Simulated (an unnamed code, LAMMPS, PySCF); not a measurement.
## How well does each level of theory give the bulk modulus of rock-salt MgO?

Reference value: 170 GPa (measured, 0 K value with the zero-point phonon effect removed; as tabulated in Mejia-Rodriguez and Trickey (2018), arXiv:1807.09216).

```json
[
 {"level (code)": "ionic model lewis1985c (shell model, LAMMPS)", "value (GPa)": "241", "cell (Å³/atom)": "9.25"},
 {"level (code)": "PBE (unnamed code)", "value (GPa)": "149", "cell (Å³/atom)": "9.62"},
 {"level (code)": "PBE-D3(BJ) (unnamed code)", "value (GPa)": "159", "cell (Å³/atom)": "9.31"},
 {"level (code)": "r²SCAN+rVV10 (unnamed code)", "value (GPa)": "169", "cell (Å³/atom)": "9.23"},
 {"level (code)": "CCSD(T) (PySCF)", "value (GPa)": "(withheld)", "cell (Å³/atom)": "9.53"}
]
```

### Question
Some entries are withheld; supply them.

### Answer

- CCSD(T) (PySCF), value (GPa): 155 ± 5

Errors against the reference: ionic model lewis1985c +42 %, PBE -12.4 %, PBE-D3(BJ) -6.5 %, r²SCAN+rVV10 -0.6 %, CCSD(T) -8.8 %.

Closest of the ranked levels: r²SCAN+rVV10 (-0.6 %). Farthest off among them: ionic model lewis1985c (+42 %). Within 15 %: PBE, PBE-D3(BJ), r²SCAN+rVV10, CCSD(T).

A ± on a computed value is a rough bar: the spread of its extrapolation, a floor set from checks against published values, or a statistical error. The CCSD(T) run leaves the Mg 2s and 2p shells out of the correlation; its bar doesn't cover this, so its difference from the measured value isn't that of CCSD(T) alone. Each level is taken at its own relaxed cell. Cutoffs differ between the levels. The unnamed code's density-functional and Hartree–Fock values are scalar-relativistic unless marked +SOC, with PAW data made under PBE.

Empirical potentials (ionic model lewis1985c) are fitted to chosen data: where that held the value shown, agreement is built in, and what lay outside the fit can be far off.

Differences are worked out from the printed values.

The unnamed code is an electronic-structure program.
